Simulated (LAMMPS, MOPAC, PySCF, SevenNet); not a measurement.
Ladder of methods for the lattice parameter a of rock-salt NaCl

Reference value: 5.569 Å (measured, static lattice: zero-point anharmonic expansion removed; as tabulated in Mejia-Rodriguez and Trickey (2018), arXiv:1807.09216).

```json
[
 {"level (code)": "ionic model joung2008 (rigid ions, set for SPC/E water, LAMMPS)", "value (Å)": "5.721"},
 {"level (code)": "ionic model tosi-fumi1964 (rigid ions, LAMMPS)", "value (Å)": "5.618"},
 {"level (code)": "PM7 semi-empirical Hartree-Fock (MOPAC)", "value (Å)": "5.599"},
 {"level (code)": "SevenNet-0", "value (Å)": "5.688"},
 {"level (code)": "SevenNet-l3i5", "value (Å)": "5.691"},
 {"level (code)": "PBE (PySCF)", "value (Å)": "___"},
 {"level (code)": "PBE0 (PySCF)", "value (Å)": "5.659 ± 0.02"},
 {"level (code)": "Hartree–Fock (PySCF)", "value (Å)": "___"},
 {"level (code)": "MP2 (PySCF)", "value (Å)": "5.621 ± 0.02"},
 {"level (code)": "CCSD (PySCF)", "value (Å)": "___"},
 {"level (code)": "CCSD(T) (PySCF)", "value (Å)": "5.608 ± 0.02"}
]
```

Task: Complete the blanks.

Result: 
- PBE (PySCF), value (Å): 5.698 ± 0.02
- Hartree–Fock (PySCF), value (Å): 5.757 ± 0.02
- CCSD (PySCF), value (Å): 5.626 ± 0.02

Errors against the reference: ionic model joung2008 +2.73 %, ionic model tosi-fumi1964 +0.88 %, PM7 semi-empirical Hartree-Fock (MOPAC) +0.54 %, SevenNet-0 +2.14 %, SevenNet-l3i5 +2.19 %, PBE +2.32 %, PBE0 +1.62 %, Hartree–Fock +3.38 %, MP2 +0.93 %, CCSD +1.02 %, CCSD(T) +0.70 %.

Leaving aside ionic model joung2008 (such potentials are often fitted to it), ionic model tosi-fumi1964 (such potentials are often fitted to it): Closest of the ranked levels: PM7 semi-empirical Hartree-Fock (MOPAC) (+0.54 %) and CCSD(T) (+0.70 %), which the bar of ± 0.02 Å doesn't tell apart. Farthest off among them: Hartree–Fock (+3.38 %). No level tried lands within 0.3 %. All 9 levels lie above the reference.

A ± on a computed value is a rough bar: the spread of its extrapolation, a floor set from checks against published values, or a statistical error. It leaves out pseudopotential and frozen-core errors: the MP2 value, on which the CCSD and CCSD(T) values build, has the 2s and 2p shells of Na left out of the correlation. PM7 semi-empirical Hartree-Fock (MOPAC): the method was fitted mainly to molecules. PM7 semi-empirical Hartree-Fock (MOPAC): the run uses a supercell at the zone centre in place of a k mesh.

Empirical potentials (ionic model joung2008, ionic model tosi-fumi1964) are fitted to chosen data: where that held the value shown, agreement is built in, and what lay outside the fit can be far off. Machine-learned potentials (SevenNet-0, SevenNet-l3i5) are trained on DFT data: a solid inside that data is no test of them.

Differences are worked out from the printed values.
